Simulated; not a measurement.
# BN (triplet): inputs that go wrong

2 inputs are run for BN (triplet) as typed; the log has to tell whether the result can be used and what must change.

Program: an electronic-structure code, Gaussian basis. Level of theory: the settings change from run to run. These are calculated values, not measurements.

### 1 The system

The geometry is a PBE0/def2-TZVP stationary point (not a proven minimum).

2 atoms, charge 0, spin multiplicity 3.

Atoms are counted from 1 here; the program's logs count them from 0.

Bond lengths: B1–N2 1.315 Å.

Geometry (Å):

```xyz
2

B     0.0000    0.0000    0.0000
N     0.0000    0.0000    1.3155
```

### 2 Try 1

Input file in.yaml:

```yaml
crystal:
  periodic: [false, false, false]
  atoms:
    - {symbol: B, position_ang: [0.000000, 0.000000, 0.000000]}
    - {symbol: N, position_ang: [0.000000, 0.000000, 1.315453]}
basis:
  gaussian: {orbitals: 6-31G}
magnetization: {spin_polarized: false, initial_magnetization: 2}
correlation: {method: ccsd_t, frozen_orbitals: {B: 9}}
output: {forces: true}
```

Command:

```console
> dft run in.yaml --threads 1 --pin off --events-out ev --progress --plain --max-ram 2393MiB
```

Log:

```text
Functional definition: HF
  name "HF"
  cite "Fock, Z. Phys. 61, 126 (1930) doi:10.1007/BF01340294"
  parent pbe
  exchange = exact_x
  correlation = 0
Error: "frozen_orbitals" has no count for N
```

Wall time 0.03 s (1 thread of Arm Neoverse V1, shared host).

Diagnosis: The run was refused. The frozen-orbital counts are incomplete or too large. Fix: leave frozen_orbitals out, or give each element a count that its core has.

### 3 Try 2

Input file in.yaml:

```yaml
crystal:
  periodic: [false, false, false]
  atoms:
    - {symbol: B, position_ang: [0.000000, 0.000000, 1.315453]}
    - {symbol: N, position_ang: [0.000000, 0.000000, 1.315453]}
basis:
  gaussian: {orbitals: 6-31G}
magnetization: {spin_polarized: false, initial_magnetization: 2}
correlation: {method: ccsdt, electrons: valence}
accuracy: high
output: {forces: true}
```

Same command.

Log:

```text
Error: two nuclei lie on one point
```

It took 0.03 s on 1 thread of Arm Neoverse V1, shared host.

Diagnosis: The run was refused. One atom lies on top of another. The shortest distance is 0.00 Å, against 1.32 Å in the geometry of step 1. Fix: restore its position.

### 4 Summary

| try | level | ended | cause | time |
| --- | --- | --- | --- | --- |
| 1 | CCSD(T) on ROHF/6-31G | refused | the frozen-orbital counts are incomplete or too large | 0.03 s |
| 2 | CCSDT on ROHF/6-31G | refused | one atom lies on top of another | 0.03 s |

2 refused.
